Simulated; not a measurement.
# Property card for MgTe

MgTe:
```
CELL_PARAMETERS angstrom
      0.00000     3.21948     3.21948
      3.21948     0.00000     3.21948
      3.21948     3.21948     0.00000
ATOMIC_POSITIONS crystal
  Mg 0.00000 0.00000 0.00000
  Te 0.25000 0.25000 0.25000
```

Space group F-43m (No. 216), zinc blende; conventional cell a = b = c = 6.4390 Å, α = β = γ = 90.00°.

Method: the unnamed program at the PBEsol level (PAW). Geometry: relaxed at this level of theory. Other levels are named where they apply.

Cell and energy:

Volume per atom: 33.37 Å³
Density: 3.78 g/cm³
Formation energy from the elements (no fitted shifts): -80 kJ/mol-atom

Electronic structure:

- Band gap: 2.35 eV (direct)
- Valence-band maximum: at Γ
- Conduction-band minimum: at Γ
- Electron effective mass: 0.16 mₑ (isotropic)
- Electron effective mass with spin–orbit coupling: 0.16 mₑ (isotropic)
- Hole effective mass, band 1 of 3 at the edge: 0.88 along [100], 8.4 along [110], 2.2 along [111] (mₑ)
- Hole effective mass, band 2 of 3 at the edge: 0.88 along [100], 0.88 along [110], 2.2 along [111] (mₑ)
- Hole effective mass, band 3 of 3 at the edge: 0.19 along [100], 0.16 along [110], 0.15 along [111] (mₑ)
- Hole effective mass with spin–orbit coupling, band 1 of 2 at the edge: 0.81 along [100], 1.5 along [110], 2.0 along [111] (mₑ)
- Hole effective mass with spin–orbit coupling, band 2 of 2 at the edge: 0.22 along [100], 0.20 along [110], 0.19 along [111] (mₑ)
- HSE06 gap on the PBEsol cell: 3.33 eV
- Gap with spin–orbit coupling: 2.08 eV

Mechanics:

* **Bulk modulus (Birch–Murnaghan fit)**: 36.2 GPa
* **Pressure derivative B′**: 4.1
* **Elastic constants (relaxed ions, GPa)**: C11 = 45.5, C12 = 31.6, C44 = 16.4
* **Mechanical stability**: stable (all eigenvalues of C positive)
* **Hill bulk and shear moduli**: 36.2 and 11.6 GPa
* **Young's modulus**: 31.5 GPa
* **Poisson's ratio**: 0.35
* **Debye temperature from the elastic constants**: 183 K
* **Piezoelectric stress constants (proper, relaxed ions, C/m²)**: e14 = e25 = e36 = 0.13

Dielectric response:

- Electronic dielectric constant ε∞ (DFPT): 5.61
- Born charges (a third of the trace): Mg +1.91, Te -1.91 e
- Largest static χ(2) component: 32 pm/V

Charges:

- Bader charges: Mg +1.53, Te -1.53 e

Measured values beside these (the calculation is for a static lattice, so differences also hold thermal and zero-point effects unless the basis says static lattice):

| quantity | measured | PBEsol | basis and source |
|---|---|---|---|
| gap (eV) | 3.67 | 2.35 (2.08 with spin–orbit coupling); HSE06 3.33 | 0 K or low temperature; 2 K; as given in arXiv:1206.3780 |

The cell was relaxed with PBEsol under the symmetry of its start. Signs of piezoelectric constants follow the polarity of the cell as given. The references are the lowest solids computed at this level, not always the standard phases. Scalar-relativistic: spin–orbit coupling is off unless named, which matters more the heavier the elements.

Potentials: the later of the program's two PAW sets.
